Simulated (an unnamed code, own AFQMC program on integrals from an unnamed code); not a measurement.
**C2H3 (doublet): quantum Monte Carlo beside coupled cluster as a free ligand, def2-SVP**

How near does AFQMC come to the top of the ladder for C2H3 (doublet)?

The runs use the unnamed code, Gaussian basis, and an in-house AFQMC program on its integrals; all values are calculated; def2-SVP, frozen cores.

The runs, in order: PBE (unrestricted); r2SCAN (unrestricted); PBE0 (unrestricted); B3LYP (unrestricted); CCSD(T) on ROHF; wB97M-V (unrestricted); B2PLYP (unrestricted); CCSDT(Q) on ROHF; CCSDTQ on ROHF; Phaseless AFQMC, CISD trial on ROHF; Phaseless AFQMC, single-determinant trial on ROHF; Free-projection AFQMC, CISD trial on ROHF; CCSD(T) on UHF; CCSDT(Q) on UHF; CCSDTQ on UHF; CCSD(T) on UHF; CCSD(T) on UHF; Phaseless AFQMC, CISD trial on UHF; Phaseless AFQMC, single-determinant trial on UHF; Free-projection AFQMC, CISD trial on UHF.

**1. The geometry**

The geometry is a PBE0/def2-SVP stationary point (not a proven minimum).

5 atoms, charge 0, spin multiplicity 2.

Atoms are counted from 1 here; the program's logs count them from 0.

Bond lengths: C1–C2 1.311 Å, C1–H3 1.097 Å, C1–H4 1.102 Å, C2–H5 1.090 Å. Angles: C2–C1–H3 122.1°, C2–C1–H4 121.8°, H3–C1–H4 116.1°, C1–C2–H5 138.1°.

As a file:

```tsv
atom	x (Å)	y (Å)	z (Å)
C1	0.16310	0.76777	1.48770
C2	-0.42588	-0.06097	0.65989
H3	1.04638	1.35127	1.19839
H4	-0.20234	0.91853	2.51629
H5	-1.27675	-0.74299	0.66343
```

**2. PBE (unrestricted)**

in.yaml

```yaml
crystal:
  periodic: [false, false, false]
  atoms:
    - {symbol: C, position_ang: [0.163099, 0.767775, 1.487696]}
    - {symbol: C, position_ang: [-0.425881, -0.060974, 0.659893]}
    - {symbol: H, position_ang: [1.046376, 1.351267, 1.198388]}
    - {symbol: H, position_ang: [-0.202342, 0.918526, 2.516295]}
    - {symbol: H, position_ang: [-1.276753, -0.742994, 0.663428]}
basis:
  gaussian: {orbitals: def2-SVP}
magnetization: {spin_polarized: true, initial_magnetization: 1}
hamiltonian: {xc: {name: PBE}}
output: {orbitals: {seedname: orbitals}}
```

Launch:

```console
> dft run in.yaml --threads 2 --pin off --events-out ev --progress --plain --max-ram 11520MiB --backend cpu
```

What it wrote:

```text
Functional definition: PBE
  name "PBE"
  cite "Perdew, Burke & Ernzerhof, Phys. Rev. Lett. 77, 3865 (1996) doi:10.1103/PhysRevLett.77.3865"
  parent pbe
  parameter kappa = 0.804
  parameter beta = 0.06672455060314922
  exchange = pbe_x(kappa = kappa, mu = beta*pi^2/3)
  correlation = pbe_c(beta = beta)
490 factors; their error is unknown
mean field evaluation 1: about -2110.4813 eV, gradient 2.9e1 eV
mean field evaluation 2: about -2106.6425 eV, gradient 3.9e1 eV
mean field evaluation 4: about -2115.1702 eV, gradient 2.6e0 eV
mean field evaluation 8: about -2115.1832 eV, gradient 4.1e-2 eV
mean field -2115.18326583 eV, -77.7315512967 hartree, gradient 3.3e-5 eV, S^2 0.759169; 0 other end points of the search recorded, 0 dependent functions left out
reference -2115.18328777 eV, -77.7315521027 hartree; 8, 7 occupied and 35, 36 virtual orbitals, 490 factors
Total energy: -2115.18328777 eV, -77.7315521027 hartree
```

It took 2.2 s on 2 threads of AMD EPYC 7R13 (Zen 3), shared host; peak memory 0.73 GiB.

From the report: ⟨S²⟩ of the determinant 0.759 (pure doublet: 0.75).

**3. r2SCAN (unrestricted)**

in.yaml: that of step 2 with these lines changed.

```diff
@@ -11,3 +11,2 @@
 magnetization: {spin_polarized: true, initial_magnetization: 1}
-hamiltonian: {xc: {name: PBE}}
-output: {orbitals: {seedname: orbitals}}
+hamiltonian: {xc: {name: r2SCAN}}
```

Same command.

What it wrote, shortened:

```text
Functional definition: r2SCAN
  name "r2SCAN"
  cite "Furness, Kaplan, Ning, Perdew & Sun, J. Phys. Chem. Lett. 11, 8208 (2020) doi:10.1021/acs.jpclett.0c02405"
  cite "Furness, Kaplan, Ning, Perdew & Sun, J. Phys. Chem. Lett. 11, 9248 (2020) doi:10.1021/acs.jpclett.0c03077"
  parent r2scan
[...]
490 factors; their error is unknown
[...]
mean field -2116.84918830 eV, -77.7927728181 hartree, gradient 5.3e-5 eV, S^2 0.769639; 0 other end points of the search recorded, 0 dependent functions left out
reference -2116.84919548 eV, -77.7927730820 hartree; 8, 7 occupied and 35, 36 virtual orbitals, 490 factors
Total energy: -2116.84919548 eV, -77.7927730820 hartree
```

Wall time 0.72 s (2 threads of AMD EPYC 7R13 (Zen 3), shared host); peak memory 0.73 GiB.

From the report: ⟨S²⟩ of the determinant 0.770 (pure doublet: 0.75).

**4. PBE0 (unrestricted)**

in.yaml: that of step 3 with these lines changed.

```diff
@@ -11,2 +11,3 @@
 magnetization: {spin_polarized: true, initial_magnetization: 1}
-hamiltonian: {xc: {name: r2SCAN}}
+hamiltonian: {xc: {name: PBE0}}
+output: {orbitals: {seedname: orbitals}}
```

Launched as before.

What it wrote, shortened:

```text
Functional definition: PBE0
  name "PBE0"
  cite "Adamo & Barone, J. Chem. Phys. 110, 6158 (1999) doi:10.1063/1.478522"
  cite "Perdew, Burke & Ernzerhof, Phys. Rev. Lett. 77, 3865 (1996) doi:10.1103/PhysRevLett.77.3865"
  parent pbe
[...]
490 factors; their error is unknown
[...]
mean field -2115.50535671 eV, -77.7433879181 hartree, gradient 4.5e-5 eV, S^2 0.766659; 0 other end points of the search recorded, 0 dependent functions left out
reference -2115.50537407 eV, -77.7433885562 hartree; 8, 7 occupied and 35, 36 virtual orbitals, 490 factors
Total energy: -2115.50537407 eV, -77.7433885562 hartree
```

It took 0.33 s on 2 threads of AMD EPYC 7R13 (Zen 3), shared host; peak memory 0.73 GiB.

From the report: ⟨S²⟩ of the determinant 0.767 (pure doublet: 0.75).

**5. B3LYP (unrestricted)**

in.yaml: that of step 4 with these lines changed.

```diff
@@ -11,3 +11,2 @@
 magnetization: {spin_polarized: true, initial_magnetization: 1}
-hamiltonian: {xc: {name: PBE0}}
-output: {orbitals: {seedname: orbitals}}
+hamiltonian: {xc: {name: B3LYP}}
```

Launched as before.

What it wrote, shortened:

```text
Functional definition: B3LYP
  name "B3LYP"
  cite "Stephens, Devlin, Chabalowski & Frisch, J. Phys. Chem. 98, 11623 (1994) doi:10.1021/j100096a001"
  cite "Becke, Phys. Rev. A 38, 3098 (1988) doi:10.1103/PhysRevA.38.3098"
  cite "Lee, Yang & Parr, Phys. Rev. B 37, 785 (1988) doi:10.1103/PhysRevB.37.785"
  cite "Vosko, Wilk & Nusair, Can. J. Phys. 58, 1200 (1980) doi:10.1139/p80-159"
[...]
490 factors; their error is unknown
[...]
mean field -2118.30378846 eV, -77.8462283880 hartree, gradient 3.6e-5 eV, S^2 0.760817; 0 other end points of the search recorded, 0 dependent functions left out
reference -2118.30394540 eV, -77.8462341556 hartree; 8, 7 occupied and 35, 36 virtual orbitals, 490 factors
Total energy: -2118.30394540 eV, -77.8462341556 hartree
```

Wall time 0.33 s (2 threads of AMD EPYC 7R13 (Zen 3), shared host); peak memory 0.73 GiB.

From the report: ⟨S²⟩ of the determinant 0.761 (pure doublet: 0.75).

**6. CCSD(T) on ROHF**

in.yaml: that of step 5 with these lines changed.

```diff
@@ -10,3 +10,3 @@
   gaussian: {orbitals: def2-SVP}
-magnetization: {spin_polarized: true, initial_magnetization: 1}
-hamiltonian: {xc: {name: B3LYP}}
+magnetization: {spin_polarized: false, initial_magnetization: 1}
+correlation: {method: ccsd_t, electrons: outside_noble_gas, hamiltonian_folder: ham}
```

Launch:

```console
> dft run in.yaml --threads 2 --pin off --events-out ev --progress --plain --max-ram 34560MiB --backend cuda --devices 0, --max-vram 37GiB
```

What it wrote, shortened:

```text
Functional definition: HF
  name "HF"
  cite "Fock, Z. Phys. 61, 126 (1930) doi:10.1007/BF01340294"
  parent pbe
[...]
449 factors; integrals over basis functions are off by at most 1.2e-3 eV
[...]
mean field -2104.14526752 eV, -77.3259123403 hartree, gradient 2.5e-6 eV, S^2 0.750000; 1 other end points of the search recorded, 0 dependent functions left out
[...]
reference -2104.14526752 eV, -77.3259123403 hartree; 6, 5 occupied and 35, 36 virtual orbitals, 449 factors
second order -6.63224405 eV of doubles, -0.05124735 eV of singles
cycle   1  -7.49972876 eV  change   -4.5e-4 eV  update   1.1e-3
[...]
cycle   8  -7.50031644 eV  change    4.9e-6 eV  update   2.3e-6
perturbative correction -0.25389224 eV, -0.0093303677 hartree
Total energy: -2111.89947619 eV, -77.6108742532 hartree
```

It took 4 s on 1 × NVIDIA H100 80GB HBM3 with 2 threads of AMD EPYC 7R13 (Zen 3), shared host; peak host memory 0.8 GiB.

From the report: correlation -7.7542 eV; T1 0.022; largest double amplitude 0.13.

This run also writes the integrals to the folder ham.

**7. wB97M-V (unrestricted)**

in.yaml: that of step 6 with these lines changed.

```diff
@@ -10,3 +10,4 @@
   gaussian: {orbitals: def2-SVP}
-magnetization: {spin_polarized: false, initial_magnetization: 1}
-correlation: {method: ccsd_t, electrons: outside_noble_gas, hamiltonian_folder: ham}
+magnetization: {spin_polarized: true, initial_magnetization: 1}
+hamiltonian: {xc: {name: wB97M-V}}
+output: {orbitals: {seedname: orbitals}}
```

Launch:

```console
> dft run in.yaml --threads 2 --pin off --events-out ev --progress --plain --max-ram 11520MiB --backend cpu
```

What it wrote, shortened:

```text
Functional definition: wB97M-V
  name "wB97M-V"
  cite "Mardirossian & Head-Gordon, J. Chem. Phys. 144, 214110 (2016) doi:10.1063/1.4952647"
  cite "Becke, J. Chem. Phys. 107, 8554 (1997) doi:10.1063/1.475007"
  cite "Vydrov & Van Voorhis, J. Chem. Phys. 133, 244103 (2010) doi:10.1063/1.3521275"
  # Of w^i u^j: cxij and so on, Table III.
[...]
  gx(w, u) = 1 - cx + cx01*u + cx10*w
[...]
      + integral(e_c_pw_mod_opposite_spin*gos(b97_w_opposite, b97_u_opposite)) + vv10(b, c)
490 factors; their error is unknown
120 factors; integrals over basis functions are off by at most 1.2e-5 eV
[...]
mean field -2116.84924099 eV, -77.7927747543 hartree, gradient 6.7e-5 eV, S^2 0.763928; 0 other end points of the search recorded, 0 dependent functions left out
reference -2116.84926806 eV, -77.7927757492 hartree; 8, 7 occupied and 35, 36 virtual orbitals, 490 factors
Total energy: -2116.84926806 eV, -77.7927757492 hartree
```

Run time: 1.1 s. Hardware: 2 threads of AMD EPYC 7R13 (Zen 3), shared host; peak memory 0.73 GiB.

From the report: ⟨S²⟩ of the determinant 0.764 (pure doublet: 0.75).

**8. B2PLYP (unrestricted)**

in.yaml: that of step 7 with these lines changed.

```diff
@@ -11,3 +11,3 @@
 magnetization: {spin_polarized: true, initial_magnetization: 1}
-hamiltonian: {xc: {name: wB97M-V}}
-output: {orbitals: {seedname: orbitals}}
+hamiltonian: {xc: {name: B2PLYP}}
+correlation: {electrons: outside_noble_gas}
```

Launched as before.

What it wrote, shortened:

```text
Functional definition: B2PLYP
  name "B2PLYP"
  cite "Grimme, J. Chem. Phys. 124, 034108 (2006) doi:10.1063/1.2148954"
  cite "Becke, Phys. Rev. A 38, 3098 (1988) doi:10.1103/PhysRevA.38.3098"
  cite "Lee, Yang & Parr, Phys. Rev. B 37, 785 (1988) doi:10.1103/PhysRevB.37.785"
[...]
449 factors; integrals over basis functions are off by at most 1.2e-3 eV
[...]
mean field -2113.47078077 eV, -77.6686186314 hartree, gradient 3.8e-6 eV, S^2 0.783965; 0 other end points of the search recorded, 0 dependent functions left out
2 core orbitals not correlated: weight in the atoms' cores, before any rotation towards them, 1.000 or more for the frozen orbitals, at most 0.000 for the correlated occupied ones
reference -2113.47088492 eV, -77.6686224589 hartree; 6, 5 occupied and 35, 36 virtual orbitals, 449 factors
second order -8.12428185 eV of doubles, -0.00000000 eV of singles
Total energy: -2115.66444102 eV, -77.7492341587 hartree
```

Run time: 0.42 s. Hardware: 2 threads of AMD EPYC 7R13 (Zen 3), shared host; peak memory 0.73 GiB.

From the report: ⟨S²⟩ of the determinant 0.784 (pure doublet: 0.75).

**9. CCSDT(Q) on ROHF**

in.yaml: that of step 8 with these lines changed.

```diff
@@ -10,4 +10,3 @@
   gaussian: {orbitals: def2-SVP}
-magnetization: {spin_polarized: true, initial_magnetization: 1}
-hamiltonian: {xc: {name: B2PLYP}}
-correlation: {electrons: outside_noble_gas}
+magnetization: {spin_polarized: false, initial_magnetization: 1}
+correlation: {method: ccsdt_q, electrons: outside_noble_gas}
```

Launch:

```console
> dft run in.yaml --threads 2 --pin off --events-out ev --progress --plain --max-ram 34560MiB --backend cuda --devices 0, --max-vram 37GiB
```

What it wrote, shortened:

```text
Functional definition: HF
  name "HF"
  cite "Fock, Z. Phys. 61, 126 (1930) doi:10.1007/BF01340294"
  parent pbe
[...]
799 factors; integrals over basis functions are off by at most 1.7e-7 eV
[...]
mean field -2104.14526482 eV, -77.3259122412 hartree, gradient 2.3e-6 eV, S^2 0.750000; 1 other end points of the search recorded, 0 dependent functions left out
[...]
reference -2104.14526482 eV, -77.3259122412 hartree; 6, 5 occupied and 35, 36 virtual orbitals, 799 factors
second order -6.63226537 eV of doubles, -0.05124751 eV of singles
cycle   1  -7.17855089 eV  change   -4.9e-1 eV  update   7.8e-2
[...]
cycle  16  -7.77709522 eV  change    1.1e-6 eV  update   1.1e-6
perturbative correction -0.01419044 eV, -0.0005214890 hartree
Total energy: -2111.93655047 eV, -77.6122367079 hartree
```

It took 3 s on 1 × NVIDIA H100 80GB HBM3 with 2 threads of AMD EPYC 7R13 (Zen 3), shared host; peak host memory 0.87 GiB.

From the report: correlation -7.7913 eV; T1 0.021; largest double amplitude 0.15.

**10. CCSDTQ on ROHF**

in.yaml: that of step 9 with these lines changed.

```diff
@@ -11,2 +11,2 @@
 magnetization: {spin_polarized: false, initial_magnetization: 1}
-correlation: {method: ccsdt_q, electrons: outside_noble_gas}
+correlation: {method: ccsdtq, electrons: outside_noble_gas}
```

Same command.

What it wrote, shortened:

```text
Functional definition: HF
  name "HF"
  cite "Fock, Z. Phys. 61, 126 (1930) doi:10.1007/BF01340294"
  parent pbe
[...]
799 factors; integrals over basis functions are off by at most 1.7e-7 eV
[...]
mean field -2104.14526482 eV, -77.3259122412 hartree, gradient 2.3e-6 eV, S^2 0.750000; 1 other end points of the search recorded, 0 dependent functions left out
[...]
2 core orbitals not correlated: weight in the atoms' cores, before any rotation towards them, 1.000 or more for the frozen orbitals, at most 0.000 for the correlated occupied ones
reference -2104.14526482 eV, -77.3259122412 hartree; 6, 5 occupied and 35, 36 virtual orbitals, 799 factors
second order -6.63226537 eV of doubles, -0.05124751 eV of singles
cycle   1  -7.17855089 eV  change   -4.9e-1 eV  update   7.8e-2
[...]
cycle  17  -7.79061743 eV  change    7.4e-8 eV  update   9.3e-7
Total energy: -2111.93588225 eV, -77.6122121510 hartree
```

Wall time 69 s (1 × NVIDIA H100 80GB HBM3 with 2 threads of AMD EPYC 7R13 (Zen 3), shared host); peak host memory 0.94 GiB.

From the report: correlation -7.7906 eV; T1 0.021; largest double amplitude 0.15.

**11. Phaseless AFQMC, CISD trial on ROHF**

It reads the integrals that the CCSD(T) run on this determinant wrote.

Launch:

```console
> afqmc ham --method phaseless --trial cisd --walkers 4000 --populations 20 --least-time 60 --time-step 0.005 --steps-per-block 50 --equilibration-blocks 56 --max-blocks 4000 --target-error 0.0002 --factor-cut 1e-05 --start spin_pure --seed 7403 --release-times 0.24,0.51,0.99,1.62,2.4 --release-step 0.03 --release-every 3 --taylor-order 6
```

What it wrote:

```text
orbitals 41  electrons 6 5  factors 333 of 449
reference energy -77.32591234 Eh
CCSD correlation -0.27563129 Eh in 12 cycles, weight of the determinant in the CISD state 0.8802
energy of the start -77.601539 Eh
 block  time / (1/Eh)  mean weight  energy / Eh
     1     0.250  1.0000  -77.598518
     2     0.500  1.0000  -77.601642
     3     0.750  0.9996  -77.604898
     4     1.000  0.9997  -77.606349
     5     1.250  1.0001  -77.608227
     6     1.500  0.9995  -77.609335
     7     1.750  0.9999  -77.609680
     8     2.000  1.0001  -77.609033
     9     2.250  1.0001  -77.610667
    10     2.500  1.0002  -77.610486
    11     2.750  0.9998  -77.611643
    13     3.250  0.9999  -77.610436
    15     3.750  0.9999  -77.611557
    17     4.250  0.9999  -77.611557
    19     4.750  1.0001  -77.611928
    21     5.250  1.0002  -77.611877
    23     5.750  1.0003  -77.611281
    25     6.250  0.9999  -77.612393
    27     6.750  1.0000  -77.612281
    29     7.250  1.0002  -77.611956
    31     7.750  0.9999  -77.612505
    33     8.250  0.9997  -77.611288
    35     8.750  1.0003  -77.611076
    37     9.250  0.9997  -77.611104
    39     9.750  0.9996  -77.612975
    41    10.250  1.0001  -77.611504
    43    10.750  0.9997  -77.611765
    45    11.250  0.9997  -77.611482
    47    11.750  0.9997  -77.611773
    49    12.250  1.0001  -77.611041
    51    12.750  0.9996  -77.611447
    53    13.250  1.0002  -77.612160
    55    13.750  1.0003  -77.611862
    57    14.250  1.0003  -77.611420
    59    14.750  0.9998  -77.611730
    61    15.250  1.0004  -77.612144
    63    15.750  1.0000  -77.612762
    65    16.250  1.0001  -77.612668
    67    16.750  0.9996  -77.612376
    69    17.250  1.0004  -77.611553
    71    17.750  0.9999  -77.612170
    73    18.250  1.0000  -77.612440
    75    18.750  1.0002  -77.611793
    77    19.250  0.9996  -77.611733
    79    19.750  1.0001  -77.611268
    81    20.250  1.0002  -77.612705
    83    20.750  1.0002  -77.611179
    85    21.250  1.0002  -77.611661
    87    21.750  0.9997  -77.612178
    89    22.250  1.0000  -77.611977
    91    22.750  1.0000  -77.611079
    93    23.250  1.0003  -77.611756
    95    23.750  0.9994  -77.612007
    97    24.250  1.0004  -77.612175
    99    24.750  0.9999  -77.611505
   101    25.250  1.0001  -77.611520
   103    25.750  1.0001  -77.611226
   105    26.250  1.0001  -77.611018
   107    26.750  1.0001  -77.612277
   109    27.250  1.0001  -77.612541
   111    27.750  0.9999  -77.611660
   113    28.250  0.9998  -77.611698
   115    28.750  1.0001  -77.612545
error from the spread of 20 populations
released: time / (1/Eh)  energy / Eh  error  mean overlap
  0.24  -77.612032  0.000097  0.9983
  0.51  -77.612030  0.000086  0.9975
  0.99  -77.612205  0.000098  0.9933
  1.62  -77.612243  0.000095  0.9908
  2.40  -77.612238  0.000179  0.9918
energy -77.611945 +/- 0.000178 Eh
```

Hardware: 1 × NVIDIA H100 80GB HBM3 with 4 threads of AMD EPYC 7R13 (Zen 3), shared host.

Energy -2111.9286 ± 0.0048 eV. Caveats: constraint bias not in the error.

**12. Phaseless AFQMC, single-determinant trial on ROHF**

It reads the integrals that the CCSD(T) run on this determinant wrote.

Launch:

```console
> afqmc ham --method phaseless --trial hf --walkers 4000 --populations 20 --least-time 40 --time-step 0.005 --steps-per-block 20 --equilibration-blocks 224 --max-blocks 4000 --target-error 0.001 --factor-cut 1e-05 --start spin_pure --seed 8321 --taylor-order 6
```

What it wrote:

```text
orbitals 41  electrons 6 5  factors 333 of 449
reference energy -77.32591234 Eh
CCSD correlation -0.27563129 Eh in 12 cycles, weight of the determinant in the CISD state 0.8802
energy of the start -77.325913 Eh
 block  time / (1/Eh)  mean weight  energy / Eh
     1     0.100  1.0012  -77.393581
     2     0.200  1.0019  -77.444407
     3     0.300  1.0024  -77.478886
     4     0.400  1.0018  -77.504003
     5     0.500  1.0012  -77.525832
     6     0.600  1.0017  -77.536610
     7     0.700  1.0009  -77.549312
     8     0.800  1.0007  -77.561628
     9     0.900  1.0010  -77.568900
    10     1.000  1.0005  -77.578525
    17     1.700  1.0003  -77.597594
    25     2.500  1.0003  -77.598935
    33     3.300  1.0004  -77.608048
    41     4.100  0.9999  -77.608634
    49     4.900  1.0000  -77.609923
    57     5.700  0.9998  -77.612107
    65     6.500  1.0002  -77.610954
    73     7.300  0.9999  -77.606094
    81     8.100  0.9996  -77.606388
    89     8.900  1.0000  -77.614520
    97     9.700  0.9999  -77.615434
   105    10.500  1.0000  -77.613470
   113    11.300  0.9999  -77.619823
   121    12.100  0.9999  -77.614145
   129    12.900  0.9999  -77.613059
   137    13.700  0.9999  -77.611870
   145    14.500  0.9998  -77.611976
   153    15.300  0.9999  -77.614777
   161    16.100  0.9999  -77.617840
   169    16.900  0.9997  -77.620342
   177    17.700  0.9999  -77.613361
   185    18.500  1.0000  -77.608817
   193    19.300  1.0002  -77.617157
   201    20.100  1.0002  -77.614361
   209    20.900  1.0000  -77.616479
   217    21.700  0.9998  -77.617856
   225    22.500  1.0002  -77.616473
   233    23.300  1.0005  -77.624249
   241    24.100  1.0004  -77.616456
   249    24.900  1.0002  -77.609243
   257    25.700  0.9998  -77.615091
   265    26.500  0.9997  -77.608601
   273    27.300  0.9998  -77.611066
   281    28.100  1.0001  -77.618049
   289    28.900  0.9994  -77.609914
   297    29.700  1.0002  -77.612863
   305    30.500  0.9999  -77.618627
   313    31.300  0.9999  -77.611944
   321    32.100  1.0000  -77.610970
   329    32.900  0.9999  -77.612999
   337    33.700  1.0003  -77.613444
error from the spread of 20 populations
energy -77.614090 +/- 0.000967 Eh
```

Hardware: 1 × NVIDIA H100 80GB HBM3 with 4 threads of AMD EPYC 7R13 (Zen 3), shared host.

Energy -2111.9870 ± 0.0263 eV. Caveats: constraint bias not in the error.

**13. Free-projection AFQMC, CISD trial on ROHF**

It reads the integrals that the CCSD(T) run on this determinant wrote.

Launch:

```console
> afqmc ham --method free --trial cisd --walkers 4000 --time-step 0.03 --max-blocks 4000 --target-error 0.0004 --factor-cut 1e-05 --seed 9624 --times 0,0.21,0.42,0.81,1.2,1.8,2.4,3 --taylor-order 8
```

What it wrote:

```text
orbitals 41  electrons 6 5  factors 333 of 449
reference energy -77.32591234 Eh
CCSD correlation -0.27563129 Eh in 12 cycles, weight of the determinant in the CISD state 0.8802
repeat  energy at the last time / Eh  error
    10  -77.611952  0.000205
    20  -77.611961  0.000123
    30  -77.612096  0.000125
time / (1/Eh)  energy / Eh  error  mean overlap
  0.00  -77.601481  0.000041  1.1358
  0.21  -77.607080  0.000050  1.1351
  0.42  -77.609387  0.000057  1.1352
  0.81  -77.611032  0.000064  1.1383
  1.20  -77.611629  0.000057  1.1414
  1.80  -77.612052  0.000076  1.1426
  2.40  -77.611942  0.000097  1.1478
  3.00  -77.612086  0.000121  1.1534
energy -77.612086 +/- 0.000121 Eh
```

Hardware: 1 × NVIDIA H100 80GB HBM3 with 4 threads of AMD EPYC 7R13 (Zen 3), shared host.

Energy -2111.9324 ± 0.0033 eV. Caveats: remainder of the start not in the error.

(Continued in part 2 of 2.)
